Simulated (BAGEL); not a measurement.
# HF/def2-TZVPP (density fitting with qzvpp-jkfit) run of CH3Cl (chloromethane)

What is the energy change on altering one bond length of CH3Cl (chloromethane) at HF/def2-TZVPP (density fitting with qzvpp-jkfit)? 

The results are computed with BAGEL 1.2.2.

5 further runs of the same task are left out: 1 that didn't finish, 4 set aside as unsound or not needed. Runs told in other sessions of the task aren't counted.

**Experimental background.**

From NIST CCCBDB, for the gas: dipole moment 1.87 D.

The results are compared with them further down.

## 1. Starting point

CH3Cl: 5 atoms, total charge 0, spin state singlet. As SMILES, `CCl`. The shape is that of a PBE0-D4/def2-TZVP optimisation.

Bond lengths: C1–Cl2 1.773 Å, C1–H3 1.087 Å, C1–H4 1.088 Å, C1–H5 1.088 Å. Angles: Cl2–C1–H3 108.7°, Cl2–C1–H4 108.7°, Cl2–C1–H5 108.6°, H3–C1–H4 110.3°, H3–C1–H5 110.3°, H4–C1–H5 110.3°.

## 2. A single-point energy at HF/def2-TZVPP (density fitting with qzvpp-jkfit)

hf.json reads:

```json
{ "bagel": [

{
  "title": "molecule",
  "basis": "tzvpp",
  "df_basis": "qzvpp-jkfit",
  "angstrom": true,
  "geometry": [
    { "atom": "C", "xyz": [   -0.120900,    0.010000,    0.051300 ] },
    { "atom": "Cl", "xyz": [    1.469400,   -0.290800,   -0.672500 ] },
    { "atom": "H", "xyz": [   -0.284800,   -0.715400,    0.844700 ] },
    { "atom": "H", "xyz": [   -0.880000,   -0.097100,   -0.720100 ] },
    { "atom": "H", "xyz": [   -0.133800,    1.019700,    0.455100 ] }
  ]
},
{ "title": "hf" },
{ "title": "print", "file": "orbitals.molden", "orbitals": true }

]}
```

The run is started by

```sh
$ BAGEL_NUM_THREADS=1 BAGEL hf.json > hf.out
```

Output:

```text
* using 1 threads per process

  ===============================================================
  ===============================================================

  *** Geometry ***

  { "atom" : "C", "xyz" : [     -0.228468,      0.018897,      0.096943 ] },
  { "atom" : "Cl", "xyz" : [      2.776764,     -0.549532,     -1.270841 ] },
  { "atom" : "H", "xyz" : [     -0.538194,     -1.351910,      1.596252 ] },
  { "atom" : "H", "xyz" : [     -1.662959,     -0.183492,     -1.360792 ] },
  { "atom" : "H", "xyz" : [     -0.252845,      1.926954,      0.860014 ] },

  Number of auxiliary basis functions:      257

  Since a DF basis is specified, we compute 2- and 3-index integrals:
    o Being stored without compression. Storage requirement is 0.027 GB

  Number of basis functions:      115
  Number of electrons      :       26

    * METHOD: MOLECULE                             0.16

  *** RHF ***

  === Nuclear Repulsion ===
    51.5382871537

      * DIIS with orbital gradients will be used.

  === RHF iteration (tzvpp) ===
      0       -499.09127183          0.01169037           0.04
      1       -499.13496669          0.00384962           0.04
      2       -499.14020149          0.00137481           0.04
      3       -499.14087702          0.00024968           0.04
      4       -499.14090995          0.00005764           0.04
      5       -499.14091261          0.00001500           0.04
      6       -499.14091280          0.00000559           0.04
      7       -499.14091283          0.00000180           0.04
      8       -499.14091283          0.00000051           0.04
      9       -499.14091283          0.00000015           0.04
     10       -499.14091283          0.00000004           0.04
     11       -499.14091283          0.00000001           0.04
     12       -499.14091283          0.00000000           0.04
    * SCF iteration converged.

    * Permanent dipole moment:
           (    0.734906,    -0.139017,    -0.334478) a.u.

    * METHOD: HF                                   0.66

    * METHOD: PRINT                                0.04

  ===============================================================
```

Wall time 1 s (1 thread of Arm Neoverse N1, shared host).

## 3. The distorted shape

input.json reads:

```json
{ "bagel": [

{
  "title": "molecule",
  "basis": "tzvpp",
  "df_basis": "qzvpp-jkfit",
  "angstrom": true,
  "geometry": [
    { "atom": "C", "xyz": [   -0.038947,    0.372715,   -0.345416 ] },
    { "atom": "Cl", "xyz": [    1.551353,    0.071915,   -1.069216 ] },
    { "atom": "H", "xyz": [   -0.284800,   -0.715400,    0.844700 ] },
    { "atom": "H", "xyz": [   -0.798047,    0.265615,   -1.116816 ] },
    { "atom": "H", "xyz": [   -0.051847,    1.382415,    0.058384 ] }
  ]
},
{
  "title": "hf"
},
{
  "title": "print",
  "file": "orbitals.molden",
  "orbitals": true
}

]}
```

The run is started by

```sh
$ BAGEL_NUM_THREADS=1 BAGEL input.json > input.out
```

Output:

```text
* using 1 threads per process

  ===============================================================
  ===============================================================

  *** Geometry ***

  { "atom" : "C", "xyz" : [     -0.073599,      0.704329,     -0.652742 ] },
  { "atom" : "Cl", "xyz" : [      2.931632,      0.135900,     -2.020525 ] },
  { "atom" : "H", "xyz" : [     -0.538194,     -1.351910,      1.596252 ] },
  { "atom" : "H", "xyz" : [     -1.508090,      0.501940,     -2.110476 ] },
  { "atom" : "H", "xyz" : [     -0.097977,      2.612386,      0.110330 ] },

  Number of auxiliary basis functions:      257

  Since a DF basis is specified, we compute 2- and 3-index integrals:
    o Being stored without compression. Storage requirement is 0.027 GB

  Number of basis functions:      115
  Number of electrons      :       26

    * METHOD: MOLECULE                             0.16

  *** RHF ***

  === Nuclear Repulsion ===
    49.8780943074

      * DIIS with orbital gradients will be used.

  === RHF iteration (tzvpp) ===
      0       -499.00110253          0.01014229           0.04
      1       -499.04626354          0.00392461           0.04
      2       -499.05264197          0.00142976           0.04
      3       -499.05364078          0.00033848           0.04
      4       -499.05371585          0.00009011           0.04
      5       -499.05372643          0.00002922           0.04
      6       -499.05372742          0.00000888           0.04
      7       -499.05372751          0.00000237           0.04
      8       -499.05372751          0.00000096           0.04
      9       -499.05372751          0.00000029           0.04
     10       -499.05372751          0.00000011           0.04
     11       -499.05372751          0.00000003           0.04
     12       -499.05372751          0.00000001           0.04
     13       -499.05372751          0.00000000           0.04
    * SCF iteration converged.

    * Permanent dipole moment:
           (    0.605826,    -0.257287,    -0.140131) a.u.

    * METHOD: HF                                   0.69

    * METHOD: PRINT                                0.04

  ===============================================================
```

It took 1 s on 1 thread of Arm Neoverse N1, shared host.

## 4. Outcome

At HF/def2-TZVPP (density fitting with qzvpp-jkfit):

| quantity | value |
| --- | --- |
| first shape: total energy | -499.14091 Eh |
| first shape: dipole moment | 2.08 D |
| first shape: HOMO energy | -11.81 eV |
| first shape: LUMO energy | 3.89 eV |
| first shape: HOMO–LUMO gap | 15.70 eV |
| distorted shape: total energy | -499.05373 Eh |
| distorted shape: dipole moment | 1.71 D |
| distorted shape: HOMO energy | -11.14 eV |
| distorted shape: LUMO energy | 2.60 eV |
| distorted shape: HOMO–LUMO gap | 13.74 eV |
| energy change with the C1–H3 bond stretched from 1.087 to 1.631 Å | 2.372 eV |

In words: With the C1–H3 bond stretched from 1.087 to 1.631 Å the energy rises by 2.37 eV (55 kcal/mol). The first shape isn't relaxed at this level, so the change isn't measured from a minimum. The measured dipole moment is 1.87 D (NIST CCCBDB); the computed value is 0.21 D (11 %) too high.
